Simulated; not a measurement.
# InS: computed property card

InS:
```yaml
crystal:
  lattice:
    - [4.37733, 0.00000, 0.00000]
    - [0.00000, 10.68074, 0.00000]
    - [0.00000, 0.00000, 3.95041]
  atoms:
    - { symbol: In, position: [0.37994, 0.62011, 0.50000] }
    - { symbol: In, position: [0.62006, 0.37989, 0.50000] }
    - { symbol: In, position: [0.87994, 0.87989, 0.00000] }
    - { symbol: In, position: [0.12006, 0.12011, 0.00000] }
    - { symbol: S, position: [0.51014, 0.84962, 0.50000] }
    - { symbol: S, position: [0.48986, 0.15038, 0.50000] }
    - { symbol: S, position: [0.01014, 0.65038, 0.00000] }
    - { symbol: S, position: [0.98986, 0.34962, 0.00000] }
```

Space group Pnnm (No. 58); conventional cell a = 4.377 Å, b = 10.681 Å, c = 3.950 Å, α = 90.00°, β = 90.00°, γ = 90.00°.

Method: plane-wave PAW PBEsol. Geometry: relaxed at this level of theory. Other levels are named where they apply.

**Cell and energy**

Volume per atom: 23.09 Å³
Density: 5.28 g/cm³
Formation energy from the elements (no fitted shifts): -52 kJ/mol-atom

**Electronic structure**

- Band gap: 0.81 eV (indirect)
- Valence-band maximum: on the Γ–X line, 74 % of the way from Γ (k = 0.372, 0.000, 0.000 in fractions of the reciprocal vectors)
- Conduction-band minimum: on the Y–Γ line, 43 % of the way from Y (k = 0.000, 0.286, 0.000 in fractions of the reciprocal vectors) (2 equivalent valleys)
- Smallest direct gap on the standard path: 1.47 eV
- Electron effective mass: 0.12, 0.42, 0.45 mₑ (principal values)
- Electron effective mass with spin–orbit coupling: 0.12, 0.43, 0.45 mₑ (principal values)
- Hole effective mass: 0.20, 0.33, 0.74 mₑ (principal values)
- Hole effective mass with spin–orbit coupling: 0.20, 0.33, 0.74 mₑ (principal values)
- HSE06 gap on the PBEsol cell: 1.60 eV
- Gap with spin–orbit coupling: 0.81 eV

**Mechanics**

- Bulk modulus (Birch–Murnaghan fit): 25.2 GPa
- Pressure derivative B′: 9.0
- Elastic constants (relaxed ions, GPa): C11 = 25.5, C22 = 117, C33 = 79.4, C12 = 33.5, C13 = 20.9, C23 = 21.2, C44 = 21.7, C55 = 20.1, C66 = 32.7
- Mechanical stability: stable (all eigenvalues of C positive)
- Hill bulk and shear moduli: 32.9 and 20.3 GPa
- Young's modulus: 50.6 GPa
- Poisson's ratio: 0.24
- Debye temperature from the elastic constants: 228 K

**Dielectric response**

- Electronic dielectric constant ε∞ (DFPT) = 9.26 (xx), 12.8 (yy), 9.44 (zz)
- Born charges (a third of the trace) = In +2.78, S -2.78 e

**Charges**

Bader charges: In +0.88, S -0.88 e

Measured values beside these (the calculation is for a static lattice, so differences also hold thermal and zero-point effects unless the basis says static lattice):

| quantity | measured | PBEsol | basis and source |
|---|---|---|---|
| gap (eV) | 2.09 | 0.81 (0.81 with spin–orbit coupling); HSE06 1.60 | optical gap; room temperature; as given in Pallavi Kushwaha, Anuradha Patra, E. Anjali et al., Optical Materials (2013), arXiv:1309.7485 |

The first step of the workflow began from a Materials Project structure, measured or hypothetical; the Crystallography Open Database files this formula in space group No. 58, but the cells were not matched. Its standing as an ambient phase is unchecked. Symmetry was held in the PBEsol relaxation; its stability against distortions is not shown here. The references are the lowest solids computed at this level, not always the standard phases. Spin–orbit coupling is left out wherever it is not named.

Potentials: the later of the program's two PAW sets.
